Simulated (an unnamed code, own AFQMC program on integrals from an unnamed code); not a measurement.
**AlNH (doublet): AFQMC on the coupled-cluster ladder at distance Al1–N2 = 3.155 Å, 6-31G**

How near does AFQMC come to the top of the ladder for AlNH (doublet)?

Program: unnamed code, Gaussian basis, and an in-house AFQMC program on its integrals; all values are calculated. Level of theory: 6-31G, frozen cores. These are calculated values, not measurements.

Plan: Full CI; PBE (unrestricted); r2SCAN (unrestricted); PBE0 (unrestricted); B3LYP (unrestricted); CCSD(T) on UHF; wB97M-V (unrestricted); B2PLYP (unrestricted); Full CI; Full CI (quartet); CCSDT(Q) on UHF; CCSDTQ on UHF; Phaseless AFQMC, CISD trial on UHF; Free-projection AFQMC, single-determinant trial on UHF; Phaseless AFQMC, CISD trial on UHF; Full CI; CCSDTQ on ROHF; Phaseless AFQMC, CISD trial on ROHF; Free-projection AFQMC, single-determinant trial on ROHF; Phaseless AFQMC, CISD trial on ROHF.

7 further runs of the same task are left out: 1 for a known fault of the program, 6 that didn't finish.

## (1) What is computed

The geometry derives from a PBE0/def2-TZVP stationary point (not a proven minimum). One bond is set to the value named and the two fragments are kept rigid.

3 atoms, charge 0, spin multiplicity 2.

Atoms are counted from 1 here; the program's logs count them from 0.

Bond lengths: Al1–H3 1.580 Å.

## (2) Full CI

The input, in.yaml:

```yaml
crystal:
  periodic: [false, false, false]
  atoms:
    - {symbol: Al, position_ang: [0.000000, 0.000000, 0.524968]}
    - {symbol: N, position_ang: [0.000000, 0.000000, -2.630032]}
    - {symbol: H, position_ang: [0.000000, 0.000000, 2.105063]}
basis:
  gaussian: {orbitals: 6-31G}
magnetization: {spin_polarized: false, initial_magnetization: 1}
correlation: {method: fci, electrons: outside_noble_gas}
```

Started as:

```sh
$ dft run in.yaml --threads 1 --pin off --events-out ev --progress --plain --max-ram 24576MiB --backend cuda --devices 0, --max-vram 18GiB
```

The log of the run, shortened:

```text
Functional definition: HF
  name "HF"
  cite "Fock, Z. Phys. 61, 126 (1930) doi:10.1007/BF01340294"
  parent pbe
[...]
500 factors; integrals over basis functions are off by at most 9.8e-8 eV
[...]
mean field -8072.93646365 eV, -296.6749430063 hartree, gradient 1.8e-6 eV, S^2 0.750000; 19 other end points of the search recorded, 0 dependent functions left out
[...]
determinant -8072.93646365 eV, -296.6749430063 hartree, with singles and doubles -8075.95671725 eV, -296.7859352788 hartree
determinant -8072.19588846 eV, -296.6477273699 hartree, with singles and doubles -8075.14564454 eV, -296.7561289064 hartree
unrestricted determinant -8074.46162673 eV, -296.7309917158 hartree, S^2 1.9350
6 core orbitals not correlated: weight in the atoms' cores, before any rotation towards them, 1.000 or more for the frozen orbitals, at most 0.000 for the correlated occupied ones
reference -8072.93646365 eV, -296.6749430063 hartree; 5, 4 occupied and 13, 14 virtual orbitals, 500 factors
state -8077.39834846 eV, -296.8389142485 hartree
Total energy: -8077.39834846 eV, -296.8389142485 hartree
```

It took 14 s on 1 × NVIDIA H100 80GB HBM3 with 1 thread of AMD EPYC 7R13 (Zen 3), shared host; peak host memory 1.5 GiB.

From the report: 6,554,240 determinants, symmetry B2.

## (3) PBE (unrestricted)

in.yaml: that of step 2 with these lines changed.

```diff
@@ -8,3 +8,4 @@
   gaussian: {orbitals: 6-31G}
-magnetization: {spin_polarized: false, initial_magnetization: 1}
-correlation: {method: fci, electrons: outside_noble_gas}
+magnetization: {spin_polarized: true, initial_magnetization: 1}
+hamiltonian: {xc: {name: PBE}}
+output: {orbitals: {seedname: orbitals}}
```

Started as:

```sh
$ dft run in.yaml --threads 1 --pin off --events-out ev --progress --plain --max-ram 8192MiB --backend cpu
```

The log of the run, shortened:

```text
Functional definition: PBE
  name "PBE"
  cite "Perdew, Burke & Ernzerhof, Phys. Rev. Lett. 77, 3865 (1996) doi:10.1103/PhysRevLett.77.3865"
  parent pbe
[...]
302 factors; integrals over basis functions are off by at most 1.7e-4 eV
[...]
mean field -8089.50822081 eV, -297.2839438491 hartree, gradient 6.7e-6 eV, S^2 1.730206; 17 other end points of the search recorded, 0 dependent functions left out
reference -8089.50825625 eV, -297.2839451516 hartree; 11, 10 occupied and 13, 14 virtual orbitals, 302 factors
Total energy: -8089.50825625 eV, -297.2839451516 hartree
```

It took 4 s on 1 thread of AMD EPYC 7R13 (Zen 3), shared host; peak memory 1.5 GiB.

From the report: ⟨S²⟩ of the determinant 1.730 (pure doublet: 0.75). The determinant is far from a pure spin state, so its energy mixes those of several spin states (harmless only where they are near-degenerate, as at dissociation).

## (4) r2SCAN (unrestricted)

in.yaml: that of step 3 with these lines changed.

```diff
@@ -9,3 +9,2 @@
 magnetization: {spin_polarized: true, initial_magnetization: 1}
-hamiltonian: {xc: {name: PBE}}
-output: {orbitals: {seedname: orbitals}}
+hamiltonian: {xc: {name: r2SCAN}}
```

Same command.

The log of the run, shortened:

```text
Functional definition: r2SCAN
  name "r2SCAN"
  cite "Furness, Kaplan, Ning, Perdew & Sun, J. Phys. Chem. Lett. 11, 8208 (2020) doi:10.1021/acs.jpclett.0c02405"
  cite "Furness, Kaplan, Ning, Perdew & Sun, J. Phys. Chem. Lett. 11, 9248 (2020) doi:10.1021/acs.jpclett.0c03077"
  parent r2scan
[...]
302 factors; integrals over basis functions are off by at most 1.7e-4 eV
[...]
mean field -8093.58756592 eV, -297.4338570167 hartree, gradient 1.9e-5 eV, S^2 2.466484; 10 other end points of the search recorded, 0 dependent functions left out
reference -8093.58758094 eV, -297.4338575687 hartree; 11, 10 occupied and 13, 14 virtual orbitals, 302 factors
Total energy: -8093.58758094 eV, -297.4338575687 hartree
```

Wall time 6.5 s (1 thread of AMD EPYC 7R13 (Zen 3), shared host); peak memory 1.5 GiB.

From the report: ⟨S²⟩ of the determinant 2.466 (pure doublet: 0.75). The determinant is far from a pure spin state, so its energy mixes those of several spin states (harmless only where they are near-degenerate, as at dissociation).

## (5) PBE0 (unrestricted)

in.yaml: that of step 4 with these lines changed.

```diff
@@ -9,2 +9,3 @@
 magnetization: {spin_polarized: true, initial_magnetization: 1}
-hamiltonian: {xc: {name: r2SCAN}}
+hamiltonian: {xc: {name: PBE0}}
+output: {orbitals: {seedname: orbitals}}
```

Same command.

The log of the run, shortened:

```text
Functional definition: PBE0
  name "PBE0"
  cite "Adamo & Barone, J. Chem. Phys. 110, 6158 (1999) doi:10.1063/1.478522"
  cite "Perdew, Burke & Ernzerhof, Phys. Rev. Lett. 77, 3865 (1996) doi:10.1103/PhysRevLett.77.3865"
  parent pbe
[...]
302 factors; integrals over basis functions are off by at most 1.7e-4 eV
[...]
mean field -8090.13500659 eV, -297.3069778018 hartree, gradient 2.6e-5 eV, S^2 2.516293; 4 other end points of the search recorded, 0 dependent functions left out
reference -8090.13503538 eV, -297.3069788597 hartree; 11, 10 occupied and 13, 14 virtual orbitals, 302 factors
Total energy: -8090.13503538 eV, -297.3069788597 hartree
```

It took 1.1 s on 1 thread of AMD EPYC 7R13 (Zen 3), shared host; peak memory 1.5 GiB.

From the report: ⟨S²⟩ of the determinant 2.516 (pure doublet: 0.75). The determinant is far from a pure spin state, so its energy mixes those of several spin states (harmless only where they are near-degenerate, as at dissociation).

## (6) B3LYP (unrestricted)

in.yaml: that of step 5 with these lines changed.

```diff
@@ -9,3 +9,2 @@
 magnetization: {spin_polarized: true, initial_magnetization: 1}
-hamiltonian: {xc: {name: PBE0}}
-output: {orbitals: {seedname: orbitals}}
+hamiltonian: {xc: {name: B3LYP}}
```

Launched as before.

The log of the run, shortened:

```text
Functional definition: B3LYP
  name "B3LYP"
  cite "Stephens, Devlin, Chabalowski & Frisch, J. Phys. Chem. 98, 11623 (1994) doi:10.1021/j100096a001"
  cite "Becke, Phys. Rev. A 38, 3098 (1988) doi:10.1103/PhysRevA.38.3098"
  cite "Lee, Yang & Parr, Phys. Rev. B 37, 785 (1988) doi:10.1103/PhysRevB.37.785"
  cite "Vosko, Wilk & Nusair, Can. J. Phys. 58, 1200 (1980) doi:10.1139/p80-159"
[...]
302 factors; integrals over basis functions are off by at most 1.7e-4 eV
[...]
mean field -8095.83437849 eV, -297.5164258559 hartree, gradient 3.4e-6 eV, S^2 1.740179; 13 other end points of the search recorded, 0 dependent functions left out
reference -8095.83458612 eV, -297.5164334860 hartree; 11, 10 occupied and 13, 14 virtual orbitals, 302 factors
Total energy: -8095.83458612 eV, -297.5164334860 hartree
```

It took 4.5 s on 1 thread of AMD EPYC 7R13 (Zen 3), shared host; peak memory 1.5 GiB.

From the report: ⟨S²⟩ of the determinant 1.740 (pure doublet: 0.75). The determinant is far from a pure spin state, so its energy mixes those of several spin states (harmless only where they are near-degenerate, as at dissociation).

## (7) CCSD(T) on UHF

in.yaml: that of step 6 with these lines changed.

```diff
@@ -9,2 +9,2 @@
 magnetization: {spin_polarized: true, initial_magnetization: 1}
-hamiltonian: {xc: {name: B3LYP}}
+correlation: {method: ccsd_t, electrons: outside_noble_gas, hamiltonian_folder: ham}
```

Started as:

```sh
$ dft run in.yaml --threads 1 --pin off --events-out ev --progress --plain --max-ram 24576MiB --backend cuda --devices 0, --max-vram 18GiB
```

The log of the run, shortened:

```text
Functional definition: HF
  name "HF"
  cite "Fock, Z. Phys. 61, 126 (1930) doi:10.1007/BF01340294"
  parent pbe
[...]
302 factors; integrals over basis functions are off by at most 1.7e-4 eV
[...]
mean field -8075.51300657 eV, -296.7696292120 hartree, gradient 1.3e-6 eV, S^2 2.697000; 24 other end points of the search recorded, 0 dependent functions left out
[...]
6 core orbitals not correlated: weight in the atoms' cores, before any rotation towards them, 1.000 or more for the frozen orbitals, at most 0.000 for the correlated occupied ones
reference -8075.51300657 eV, -296.7696292120 hartree; 5, 4 occupied and 13, 14 virtual orbitals, 302 factors
second order -1.24874185 eV of doubles, -0.00000000 eV of singles
cycle   1  -1.77826821 eV  change   -2.3e-6 eV  update   6.7e-6
perturbative correction -0.02699996 eV, -0.0009922302 hartree
Total energy: -8077.31827474 eV, -296.8359715938 hartree
```

Wall time 21 s (1 × NVIDIA H100 80GB HBM3 with 1 thread of AMD EPYC 7R13 (Zen 3), shared host); peak host memory 1.5 GiB.

From the report: ⟨S²⟩ of the determinant 2.697 (pure doublet: 0.75); correlation -1.8053 eV; T1 0.024; largest double amplitude 0.06. The determinant is far from a pure spin state, so its energy mixes those of several spin states (harmless only where they are near-degenerate, as at dissociation).

This run also writes the integrals to the folder ham.

## (8) wB97M-V (unrestricted)

in.yaml: that of step 7 with these lines changed.

```diff
@@ -9,2 +9,3 @@
 magnetization: {spin_polarized: true, initial_magnetization: 1}
-correlation: {method: ccsd_t, electrons: outside_noble_gas, hamiltonian_folder: ham}
+hamiltonian: {xc: {name: wB97M-V}}
+output: {orbitals: {seedname: orbitals}}
```

Started as:

```sh
$ dft run in.yaml --threads 1 --pin off --events-out ev --progress --plain --max-ram 8192MiB --backend cpu
```

The log of the run, shortened:

```text
Functional definition: wB97M-V
  name "wB97M-V"
  cite "Mardirossian & Head-Gordon, J. Chem. Phys. 144, 214110 (2016) doi:10.1063/1.4952647"
  cite "Becke, J. Chem. Phys. 107, 8554 (1997) doi:10.1063/1.475007"
  cite "Vydrov & Van Voorhis, J. Chem. Phys. 133, 244103 (2010) doi:10.1063/1.3521275"
  # Of w^i u^j: cxij and so on, Table III.
[...]
  gx(w, u) = 1 - cx + cx01*u + cx10*w
[...]
302 factors; integrals over basis functions are off by at most 1.7e-4 eV
121 factors; integrals over basis functions are off by at most 3.3e-6 eV
[...]
mean field -8093.91535273 eV, -297.4459029599 hartree, gradient 9.5e-6 eV, S^2 1.741005; 10 other end points of the search recorded, 0 dependent functions left out
reference -8093.91539407 eV, -297.4459044792 hartree; 11, 10 occupied and 13, 14 virtual orbitals, 302 factors
Total energy: -8093.91539407 eV, -297.4459044792 hartree
```

It took 16 s on 1 thread of AMD EPYC 7R13 (Zen 3), shared host; peak memory 1.5 GiB.

From the report: ⟨S²⟩ of the determinant 1.741 (pure doublet: 0.75). The determinant is far from a pure spin state, so its energy mixes those of several spin states (harmless only where they are near-degenerate, as at dissociation).

## (9) B2PLYP (unrestricted)

in.yaml: that of step 8 with these lines changed.

```diff
@@ -9,3 +9,3 @@
 magnetization: {spin_polarized: true, initial_magnetization: 1}
-hamiltonian: {xc: {name: wB97M-V}}
-output: {orbitals: {seedname: orbitals}}
+hamiltonian: {xc: {name: B2PLYP}}
+correlation: {electrons: outside_noble_gas}
```

Same command.

The log of the run, shortened:

```text
Functional definition: B2PLYP
  name "B2PLYP"
  cite "Grimme, J. Chem. Phys. 124, 034108 (2006) doi:10.1063/1.2148954"
  cite "Becke, Phys. Rev. A 38, 3098 (1988) doi:10.1103/PhysRevA.38.3098"
  cite "Lee, Yang & Parr, Phys. Rev. B 37, 785 (1988) doi:10.1103/PhysRevB.37.785"
[...]
302 factors; integrals over basis functions are off by at most 1.7e-4 eV
[...]
mean field -8089.27890351 eV, -297.2755165937 hartree, gradient 3.1e-6 eV, S^2 2.626426; 1 other end points of the search recorded, 0 dependent functions left out
6 core orbitals not correlated: weight in the atoms' cores, before any rotation towards them, 1.000 or more for the frozen orbitals, at most 0.000 for the correlated occupied ones
reference -8089.27903200 eV, -297.2755213157 hartree; 5, 4 occupied and 13, 14 virtual orbitals, 302 factors
second order -1.68412800 eV of doubles, -0.00000000 eV of singles
Total energy: -8089.73374656 eV, -297.2922317675 hartree
```

Run time: 1 s. Hardware: 1 thread of AMD EPYC 7R13 (Zen 3), shared host; peak memory 1.5 GiB.

From the report: ⟨S²⟩ of the determinant 2.626 (pure doublet: 0.75). The determinant is far from a pure spin state, so its energy mixes those of several spin states (harmless only where they are near-degenerate, as at dissociation).

## (10) Full CI

The input, in.yaml:

```yaml
hamiltonian:
  integrals:
    folder: ../ham
correlation: {method: fci}
```

Started as:

```sh
$ dft run in.yaml --threads 1 --pin off --events-out ev --progress --plain --max-ram 24576MiB --backend cuda --devices 0, --max-vram 18GiB
```

The log of the run:

```text
Functional definition: HF
  name "HF"
  cite "Fock, Z. Phys. 61, 126 (1930) doi:10.1007/BF01340294"
  parent pbe
  exchange = exact_x
  correlation = 0
reference -8075.51300657 eV, -296.7696292120 hartree; 5, 4 occupied and 13, 14 virtual orbitals, 302 factors
state -8078.61632891 eV, -296.8836742047 hartree
Total energy: -8078.61632891 eV, -296.8836742047 hartree
```

Run time: 20 s. Hardware: 1 × NVIDIA H100 80GB HBM3 with 1 thread of AMD EPYC 7R13 (Zen 3), shared host; peak host memory 1.5 GiB.

From the report: 6,557,824 determinants.

## (11) Full CI (quartet)

The input, in.yaml:

```yaml
crystal:
  periodic: [false, false, false]
  atoms:
    - {symbol: Al, position_ang: [0.000000, 0.000000, 0.524968]}
    - {symbol: N, position_ang: [0.000000, 0.000000, -2.630032]}
    - {symbol: H, position_ang: [0.000000, 0.000000, 2.105063]}
basis:
  gaussian: {orbitals: 6-31G}
magnetization: {spin_polarized: false, initial_magnetization: 3}
correlation: {method: fci, electrons: outside_noble_gas}
```

Launched as before.

The log of the run, shortened:

```text
Functional definition: HF
  name "HF"
  cite "Fock, Z. Phys. 61, 126 (1930) doi:10.1007/BF01340294"
  parent pbe
[...]
500 factors; integrals over basis functions are off by at most 9.8e-8 eV
[...]
mean field -8076.27019982 eV, -296.7974555509 hartree, gradient 2.6e-6 eV, S^2 3.750000; 1 other end points of the search recorded, 0 dependent functions left out
[...]
6 core orbitals not correlated: weight in the atoms' cores, before any rotation towards them, 1.000 or more for the frozen orbitals, at most 0.000 for the correlated occupied ones
reference -8076.27019982 eV, -296.7974555509 hartree; 6, 3 occupied and 12, 15 virtual orbitals, 500 factors
state -8078.61852876 eV, -296.8837550478 hartree
Total energy: -8078.61852876 eV, -296.8837550478 hartree
```

Run time: 13 s. Hardware: 1 × NVIDIA H100 80GB HBM3 with 1 thread of AMD EPYC 7R13 (Zen 3), shared host; peak host memory 1.5 GiB.

From the report: 3,801,728 determinants, symmetry A2.

## (12) CCSDT(Q) on UHF

in.yaml: that of step 11 with these lines changed.

```diff
@@ -8,3 +8,3 @@
   gaussian: {orbitals: 6-31G}
-magnetization: {spin_polarized: false, initial_magnetization: 3}
-correlation: {method: fci, electrons: outside_noble_gas}
+magnetization: {spin_polarized: true, initial_magnetization: 1}
+correlation: {method: ccsdt_q, electrons: outside_noble_gas}
```

The command is unchanged.

The log of the run, shortened:

```text
Functional definition: HF
  name "HF"
  cite "Fock, Z. Phys. 61, 126 (1930) doi:10.1007/BF01340294"
  parent pbe
[...]
500 factors; integrals over basis functions are off by at most 9.8e-8 eV
[...]
mean field -8075.51307349 eV, -296.7696316714 hartree, gradient 2.1e-6 eV, S^2 2.697000; 23 other end points of the search recorded, 0 dependent functions left out
[...]
reference -8075.51307349 eV, -296.7696316714 hartree; 5, 4 occupied and 13, 14 virtual orbitals, 500 factors
second order -1.24874198 eV of doubles, -0.00000000 eV of singles
cycle   1  -1.55580762 eV  change   -3.1e-1 eV  update   5.3e-2
[...]
cycle  40  -1.86328504 eV  change   -2.5e-7 eV  update   8.1e-8
perturbative correction -0.00669025 eV, -0.0002458623 hartree
Total energy: -8077.38304879 eV, -296.8383519960 hartree
```

Run time: 27 s. Hardware: 1 × NVIDIA H100 80GB HBM3 with 1 thread of AMD EPYC 7R13 (Zen 3), shared host; peak host memory 1.5 GiB.

From the report: ⟨S²⟩ of the determinant 2.697 (pure doublet: 0.75); correlation -1.8700 eV; T1 0.043; largest double amplitude 0.23. The determinant is far from a pure spin state, so its energy mixes those of several spin states (harmless only where they are near-degenerate, as at dissociation).

## (13) CCSDTQ on UHF

in.yaml: that of step 12 with these lines changed.

```diff
@@ -9,2 +9,2 @@
 magnetization: {spin_polarized: true, initial_magnetization: 1}
-correlation: {method: ccsdt_q, electrons: outside_noble_gas}
+correlation: {method: ccsdtq, electrons: outside_noble_gas}
```

Launched as before.

The log of the run, shortened:

```text
Functional definition: HF
  name "HF"
  cite "Fock, Z. Phys. 61, 126 (1930) doi:10.1007/BF01340294"
  parent pbe
[...]
500 factors; integrals over basis functions are off by at most 9.8e-8 eV
[...]
mean field -8075.51307349 eV, -296.7696316714 hartree, gradient 2.1e-6 eV, S^2 2.697000; 23 other end points of the search recorded, 0 dependent functions left out
[...]
6 core orbitals not correlated: weight in the atoms' cores, before any rotation towards them, 1.000 or more for the frozen orbitals, at most 0.000 for the correlated occupied ones
reference -8075.51307349 eV, -296.7696316714 hartree; 5, 4 occupied and 13, 14 virtual orbitals, 500 factors
second order -1.24874198 eV of doubles, -0.00000000 eV of singles
cycle   1  -1.55580826 eV  change   -3.1e-1 eV  update   5.3e-2
[...]
cycle 141  -1.87613642 eV  change    7.8e-8 eV  update   1.1e-6
Total energy: -8077.38920992 eV, -296.8385784133 hartree
```

Wall time 72 s (1 × NVIDIA H100 80GB HBM3 with 1 thread of AMD EPYC 7R13 (Zen 3), shared host); peak host memory 1.5 GiB.

From the report: ⟨S²⟩ of the determinant 2.697 (pure doublet: 0.75); correlation -1.8761 eV; T1 0.047; largest double amplitude 0.28. The determinant is far from a pure spin state, so its energy mixes those of several spin states (harmless only where they are near-degenerate, as at dissociation).

## (14) Phaseless AFQMC, CISD trial on UHF

It reads the integrals that the CCSD(T) run on this determinant wrote.

Started as:

```sh
$ afqmc ham --method phaseless --trial cisd --walkers 4000 --populations 20 --least-time 60 --time-step 0.005 --steps-per-block 50 --equilibration-blocks 40 --max-blocks 4000 --target-error 0.00036 --factor-cut 1e-05 --start spin_pure --seed 3456 --release-times 0.24,0.51,0.99,1.62,2.4 --release-step 0.03 --release-every 3 --taylor-order 6
```

The log of the run:

```text
orbitals 18  electrons 5 4  factors 95 of 302
reference energy -296.76962921 Eh
CCSD correlation -0.06534985 Eh in 31 cycles, weight of the determinant in the CISD state 0.9225
energy of the start -296.823677 Eh
 block  time / (1/Eh)  mean weight  energy / Eh
     1     0.250  0.9998  -296.828986
     2     0.500  0.9999  -296.832109
     3     0.750  1.0000  -296.834487
     4     1.000  1.0000  -296.836377
     5     1.250  1.0000  -296.837675
     6     1.500  1.0000  -296.838220
     7     1.750  1.0000  -296.838932
     8     2.000  1.0000  -296.838831
     9     2.250  1.0001  -296.839118
    10     2.500  0.9999  -296.839375
    11     2.750  1.0003  -296.839890
    13     3.250  1.0000  -296.839839
    15     3.750  1.0000  -296.840473
    17     4.250  0.9999  -296.840266
    19     4.750  1.0000  -296.840063
    21     5.250  0.9996  -296.840013
    23     5.750  0.9999  -296.840445
    25     6.250  1.0002  -296.839739
    27     6.750  1.0001  -296.840267
    29     7.250  1.0000  -296.840376
    31     7.750  1.0000  -296.840359
    33     8.250  1.0001  -296.840016
    35     8.750  1.0000  -296.840062
    37     9.250  0.9998  -296.839785
    39     9.750  1.0000  -296.839725
    41    10.250  0.9996  -296.839689
    43    10.750  1.0001  -296.839549
    45    11.250  1.0001  -296.839479
    47    11.750  1.0000  -296.839795
    49    12.250  0.9998  -296.839772
    51    12.750  1.0001  -296.839562
    53    13.250  0.9997  -296.839254
    55    13.750  0.9998  -296.839402
    57    14.250  1.0001  -296.839722
    59    14.750  0.9995  -296.840086
    61    15.250  1.0004  -296.839622
    63    15.750  1.0001  -296.839395
    65    16.250  0.9998  -296.839491
    67    16.750  1.0000  -296.840181
    69    17.250  0.9999  -296.839645
    71    17.750  1.0001  -296.839037
    73    18.250  1.0001  -296.839648
    75    18.750  1.0000  -296.839433
    77    19.250  1.0002  -296.839648
    79    19.750  0.9999  -296.839808
    81    20.250  0.9999  -296.839940
    83    20.750  1.0000  -296.839286
    85    21.250  1.0002  -296.839532
    87    21.750  0.9998  -296.839754
    89    22.250  1.0001  -296.840556
error from the spread of 20 populations
released: time / (1/Eh)  energy / Eh  error  mean overlap
  0.24  -296.839907  0.000130  0.9998
  0.51  -296.840120  0.000108  0.9998
  0.99  -296.841764  0.001344  0.9983
  1.62  -296.840239  0.000126  0.9996
  2.40  -296.840262  0.000229  1.0003
energy -296.839643 +/- 0.000119 Eh
```

Energy -8077.4182 ± 0.0032 eV. Caveats: constraint bias not in the error.

[end of part 1 of 2]
